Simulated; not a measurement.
Screening note. A high bulk conductivity rests on phonons with long mean free paths, and thin layers cut exactly those.

The yardstick is Si. Boundaries 50 nm apart add a scattering rate |v|/L to each mode. Flux 5 GW/m² across the layer.

Where the numbers come from: bulk κ: r²SCAN, phonon Boltzmann equation with three-phonon and isotope scattering, 300 K, full solution, mean over directions; bulk κ by relaxation time, film κ, the median mean free path: r²SCAN, phonon Boltzmann equation with three-phonon and isotope scattering, 300 K, relaxation-time approximation.

Runs started from generated or typed cells of the structure named: PbS; Si; ZnS; PbSe; Ge. Of the phases: the Γ and L minima of Ge lie closer than these levels can tell, and the real crystal has its minimum at L. Spin–orbit coupling is left out unless named.

| crystal | bulk κ (W/(m·K)) | bulk κ, relaxation time (W/(m·K)) | κ at 50 nm (W/(m·K)) | median mean free path (nm) | measured κ near 300 K (W/(m·K)) |
|---|---|---|---|---|---|
| PbS (rock salt) | 1.8 | 1.5 | 1.4 | 1.6 | – |
| Si (diamond type), reference | 150 | 150 | 34 | 220 | – |
| ZnS (zinc blende) | 42 | 41 | 8.5 | 330 | 27 |
| PbSe (rock salt) | 1.1 | 0.83 | 0.78 | 1.6 | – |
| Ge (diamond type) | 57 | 54 | 15 | 160 | 58 |

Working rules: share kept = film value/bulk value, both by relaxation time; drop = flux × thickness/κ_film, with κ_film held at its 300 K value (only a rough guide where the drop reaches hundreds of kelvin); relative value = κ_film/κ_film,ref.

Question: From the table and the working rules, work out share kept, temperature drop and relative film κ for PbS.

Answer: 
1. share kept: 100 × 1.4/1.5 = 93 %
2. temperature drop: 5 GW/m² × 50 nm/1.4 = 180 K
3. relative film κ: 1.4/34 = 0.041

Question: From the table, work out the same three figures for every row, and rank the rows by relative film κ, highest first.

Answer: The same steps for every row:

| crystal | share kept (%) | temperature drop (K) | film κ (relative) |
|---|---|---|---|
| PbS (rock salt) | 93 | 180 | 0.041 |
| Si (diamond type), reference | 23 | 7.4 | 1.00 |
| ZnS (zinc blende) | 21 | 29 | 0.25 |
| PbSe (rock salt) | 94 | 320 | 0.023 |
| Ge (diamond type) | 28 | 17 | 0.44 |

In order of relative film κ, highest first: Si (1.00 ± 0.18), Ge (0.44 ± 0.079), ZnS (0.25 ± 0.045), PbS (0.041 ± 0.0074), PbSe (0.023 ± 0.0041). The ± follows from allowances picked for this note (film κ 15 %, 10 % for the model), carried to first order and added in quadrature, each row's own inputs moving alone; ≈ joins neighbours closer than their two ± added in quadrature. 0 of the 4 others clearly beat the reference on this figure.

Bulk κ, computed minus measured: ZnS +56 %, Ge −2 %. The miss passes 2.5 times the allowance (10 % at least for gaps, and where none is set) for ZnS; the cause may lie in the method, in the phase or state computed, or in the measured entry.

Four-phonon, defect and interface scattering are left out, and supercells and meshes follow a common rule, not a convergence test for each crystal. The rows are a sample and no shortlist: familiar crystals first, some related and some not, whatever their agreement with measurement; tables with many equal figures were not kept. As a rule kept out of such tables: 4f compounds, open-shell compounds run without a Hubbard term, cells found unstable in the tests at hand, cells close to a higher symmetry, and runs set to a pressure or over 12 % in volume from the crystal's fullest run. A dash marks a value that is not given here.

A measured value of the kinds listed is shown where the reference table holds a checked lead value of that kind for the structure, not marked there as doubtful, approximate or recalled, whatever its agreement with ours; values from the Materials Project, the COD, web pages and sources after 2024 are not used, and direct gaps only where our runs find the gap direct. Measured values: ZnS κ (lattice; room temperature; 300 K), as given in Toher et al. 2017, arXiv:1611.05714. Ge κ (lattice; room temperature; 300 K), as given in arXiv:1611.05481. Differences from them hold thermal and zero-point effects unless the basis says static lattice.
